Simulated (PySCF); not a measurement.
# BCl: electronic excitations

Aim: predict the electronic excitations of BCl (`[B]Cl`).

Computed with PySCF 2.14.0, with density-fitted response routines of our own, on a single molecule in the gas phase. Atoms are numbered from 0 throughout.

### Step 1. Starting geometry

2 atoms, charge 0, multiplicity 1; geometry from: GFN2-xTB.

Bonds of the start (Å): B0–Cl1 1.58.

### Step 2. Excited states and response: wB97X-D/def2-SVPD

The job: settings as JSON, then the geometry in Å.

```
{"job": {"kind": "uv", "xc": "wB97X-D", "basis": "def2-SVPD", "nstates": 8, "ntriplets": 3}, "charge": 0, "multiplicity": 1}
B      0.790781    -0.002524    -0.003283
Cl    -0.788025     0.003792    -0.010865
```

Level: TDDFT wB97X-D/def2-SVPD, vertical, gas phase, core orbitals frozen in the response.

Predict these results of the whole session: lowest singlet (wB97X-D/def2-SVPD); brightest single state of those computed; lowest triplet.

The runs gave:

```
                                quantity                        value
      lowest singlet (wB97X-D/def2-SVPD)  4.31 eV (287 nm), f = 0.068
brightest single state of those computed  state 4, 7.83 eV, f = 0.304
                          lowest triplet                      2.23 eV
```

**Reading.** The lowest computed singlet (4.31 eV, vertical) stands against 4.56 eV for the lowest singlet in the measured list, an adiabatic value that should lie below a vertical one; the two are paired by order alone, not by symmetry. The first singlet state (HOMO→LUMO 0.85, HOMO→LUMO+1 0.14) lies at 4.31 eV and is bright; of the 8 states computed, the strongest absorption comes from state 4 at 7.83 eV. The lowest triplet lies 2.09 eV below the lowest singlet (triplets in Tamm-Dancoff, singlets in full TDDFT).

**Sources of the measured values.**

Huber, Herzberg, Constants of Diatomic Molecules, NIST Chemistry WebBook reports, for the gas: excitation to A 1Pi 4.5565 eV.

Timing: the TDDFT wB97X-D/def2-SVPD run behind this (2 atoms in its input) took 1 s (wall time) on one thread (processor not recorded).
